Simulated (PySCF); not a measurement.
FLi, triplet, at the geometry of the source list (a higher spin typed on purpose: for a closed-shell molecule this is an excited state); PySCF with DF-R2SCAN/cc-pVDZ.

Input for PySCF:
```python
from pyscf import gto, scf, dft

mol = gto.M(
    atom='''
Li   -0.406400   -0.335100   -0.549000
F     0.406400    0.335100    0.549000
''',
    basis='cc-pvdz',
    charge=0,
    spin=2,
    verbose=4,
)

mf = dft.UKS(mol)
mf.xc = 'r2scan'
mf = mf.density_fit(auxbasis='def2-universal-jkfit')
mf.kernel()
```

Output, abridged:

```
PySCF version 2.14.0

[INPUT] verbose = 4
[INPUT] num. atoms = 2
[INPUT] num. electrons = 12
[INPUT] charge = 0
[INPUT] spin (= nelec alpha-beta = 2S) = 2
[INPUT] symmetry False subgroup None
[INPUT] Mole.unit = angstrom
[INPUT] Symbol           X                Y                Z      unit          X                Y                Z       unit  Magmom
[INPUT]  1 Li    -0.406400000000  -0.335100000000  -0.549000000000 AA   -0.767984697023  -0.633247224342  -1.037459642386 Bohr   0.0
[INPUT]  2 F      0.406400000000   0.335100000000   0.549000000000 AA    0.767984697023   0.633247224342   1.037459642386 Bohr   0.0

nuclear repulsion = 9.38967138630703
number of shells = 10
number of NR pGTOs = 52
number of NR cGTOs = 28
basis = cc-pvdz
ecp = {}

******** <class 'pyscf.df.df_jk.DFUKS'> ********
method = DFUKS
initial guess = minao
damping factor = 0
level_shift factor = 0
DIIS = <class 'pyscf.scf.diis.CDIIS'>
diis_start_cycle = 1
diis_space = 8
diis_damp = 0
SCF conv_tol = 1e-09
SCF conv_tol_grad = None
SCF max_cycles = 50
direct_scf = False
number electrons alpha = 7  beta = 5
XC library pyscf.dft.libxc version 7.1.2
    S. Lehtola, C. Steigemann, M. J. T. Oliveira, and M. A. L. Marques,  SoftwareX 7, 1–5 (2018)
XC functionals = r2scan
    J. W. Furness, A. D. Kaplan, J. Ning, J. P. Perdew, and J. Sun,  J. Phys. Chem. Lett. 11, 8208–8215 (2020)
    J. W. Furness, A. D. Kaplan, J. Ning, J. P. Perdew, and J. Sun,  J. Phys. Chem. Lett. 11, 9248–9248 (2020)
    J. W. Furness, A. D. Kaplan, J. Ning, J. P. Perdew, and J. Sun,  J. Phys. Chem. Lett. 11, 8208–8215 (2020)
    J. W. Furness, A. D. Kaplan, J. Ning, J. P. Perdew, and J. Sun,  J. Phys. Chem. Lett. 11, 9248–9248 (2020)
radial grids:
    Treutler-Ahlrichs [JCP 102, 346 (1995); DOI:10.1063/1.469408] (M4) radial grids

becke partition: Becke, JCP 88, 2547 (1988); DOI:10.1063/1.454033
pruning grids: <function nwchem_prune>
grids dens level: 3
symmetrized grids: False
atomic radii adjust function: <function treutler_atomic_radii_adjust>
small_rho_cutoff = 0
Set gradient conv threshold to 3.16228e-05
tot grids = 27984
init E= -107.212796993647

cycle= 1 E= -107.13057123913  delta_E= 0.0822  |g|= 0.103  |ddm|= 0.836

cycle= 2 E= -107.134451550655  delta_E= -0.00388  |g|= 0.0285  |ddm|= 0.112

cycle= 3 E= -107.134545476428  delta_E= -9.39e-05  |g|= 0.0251  |ddm|= 0.0329

cycle= 4 E= -107.134752367415  delta_E= -0.000207  |g|= 0.00105  |ddm|= 0.014

cycle= 5 E= -107.134753149539  delta_E= -7.82e-07  |g|= 0.000242  |ddm|= 0.00128

cycle= 6 E= -107.134753188061  delta_E= -3.85e-08  |g|= 4.46e-05  |ddm|= 0.000298

cycle= 7 E= -107.134753193796  delta_E= -5.73e-09  |g|= 3.11e-05  |ddm|= 0.000157

cycle= 8 E= -107.134753200553  delta_E= -6.76e-09  |g|= 2.98e-05  |ddm|= 0.000206

cycle= 9 E= -107.134753237606  delta_E= -3.71e-08  |g|= 2.54e-05  |ddm|= 0.00129

cycle= 10 E= -107.134753250247  delta_E= -1.26e-08  |g|= 2.48e-05  |ddm|= 0.000494

cycle= 11 E= -107.134753271855  delta_E= -2.16e-08  |g|= 2.37e-05  |ddm|= 0.000826

cycle= 12 E= -107.134753389668  delta_E= -1.18e-07  |g|= 1.75e-05  |ddm|= 0.00558

cycle= 13 E= -107.134753466637  delta_E= -7.7e-08  |g|= 2.52e-05  |ddm|= 0.00796

cycle= 14 E= -107.134753467384  delta_E= -7.47e-10  |g|= 5.04e-05  |ddm|= 0.00235

cycle= 15 E= -107.134753468785  delta_E= -1.4e-09  |g|= 1.13e-05  |ddm|= 0.000636

cycle= 16 E= -107.134753468858  delta_E= -7.28e-11  |g|= 2.2e-07  |ddm|= 0.000299

Extra cycle  E= -107.134753468858  delta_E= -1.42e-14  |g|= 1.56e-07  |ddm|= 7.18e-07
converged SCF energy = -107.134753468858  <S^2> = 2.0014927  2S+1 = 3.000995
```
